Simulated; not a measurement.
# NH− (doublet): trial inputs and their diagnosis at distance N1–H2 = 0.811 Å

2 inputs are run for NH− (doublet) as typed; the log has to tell whether the result can be used and what must change.

Program: an electronic-structure code, Gaussian basis. Level of theory: the settings change from run to run. These are calculated values, not measurements.

24 further runs of the same task are left out: 18 that didn't finish, 6 set aside as unsound or not needed.

### Step 1. The system

The geometry derives from a PBE0/def2-TZVPD stationary point (not a proven minimum). One bond is set to the value named and the two fragments are kept rigid.

2 atoms, charge -1, spin multiplicity 2.

Atoms are counted from 1 here; the program's logs count them from 0.

Bond lengths: N1–H2 0.811 Å.

### Step 2. Attempt 1

Contents of in.yaml:

```yaml
crystal:
  periodic: [false, false, false]
  atoms:
    - {symbol: N, position_ang: [0.000000, 0.000000, 0.000000]}
    - {symbol: H, position_ang: [0.000000, 0.000000, 0.811000]}
basis:
  gaussian: {orbitals: def2-SVPD}
total_charge: -1
magnetization: {spin_polarized: false, initial_magnetization: 1}
correlation: {method: fic_mrcisd_q, electrons: outside_noble_gas, active_space: {window: {electrons: 3, orbitals: 3}, states: [{multiplicity: 2, weights: [1, 1]}], root: 5}}
accuracy: high
```

Run with:

```bash
$ dft run in.yaml --threads 1 --pin off --events-out ev --progress --plain --max-ram 2393MiB
```

Standard output:

```text
Error: the active space averages no state 5, counted from zero
```

It took 0.03 s on 1 thread of Arm Neoverse V1, shared host.

What is wrong: The run was refused. The root asked for lies beyond the states averaged. Cure: average more states or name a lower root.

### Step 3. Attempt 2

Contents of in.yaml:

```yaml
crystal:
  periodic: [false, false, false]
  atoms:
    - {symbol: N, position_ang: [0.000000, 0.000000, 0.000000]}
    - {symbol: H, position_ang: [0.000000, 0.000000, 0.811000]}
basis:
  gaussian: {orbitals: def2-TZVPP}
total_charge: -1
magnetization: {spin_polarized: false, initial_magnetization: 1}
correlation: {method: ccsdtq, electrons: all}
output: {forces: true}
```

The command is unchanged.

Standard output:

```text
Functional definition: HF
  name "HF"
  cite "Fock, Z. Phys. 61, 126 (1930) doi:10.1007/BF01340294"
  parent pbe
  exchange = exact_x
  correlation = 0
489 factors; integrals over basis functions are off by at most 2.6e-7 eV
mean field evaluation 1: about -1491.9555 eV, gradient 1.5e1 eV
mean field evaluation 2: about -1491.9606 eV, gradient 1.5e1 eV
mean field evaluation 4: about -1492.6512 eV, gradient 1.4e0 eV
mean field evaluation 8: about -1492.6637 eV, gradient 1.7e-4 eV
mean field evaluation 16: about -1492.6621 eV, gradient 4.6e-1 eV
mean field evaluation 32: about -1492.6637 eV, gradient 2.4e-2 eV
mean field evaluation 64: about -1487.8239 eV, gradient 3.1e-3 eV
mean field -1492.66371525 eV, -54.8543797717 hartree, gradient 9.4e-6 eV, S^2 0.750000; 2 other end points of the search recorded, 0 dependent functions left out
reference -1492.66371525 eV, -54.8543797717 hartree; 5, 4 occupied and 40, 41 virtual orbitals, 489 factors
```

It took 99 s on 1 thread of Arm Neoverse V1, shared host.

What is wrong: The run was cut at its time limit. The job is too large for the time given. Cure: a smaller basis or space, or a lower level; a longer limit helps only where the log shows it near its end.

### Step 4. Summary

| attempt | level | ended | cause | time |
| --- | --- | --- | --- | --- |
| 1 | MRCISD+Q(3,3)/def2-SVPD | refused | the root asked for lies beyond the states averaged | 0.03 s |
| 2 | CCSDTQ on ROHF/def2-TZVPP | cut at its time limit | the job is too large for the time given | 99 s |

1 refused, 1 cut at its time limit.
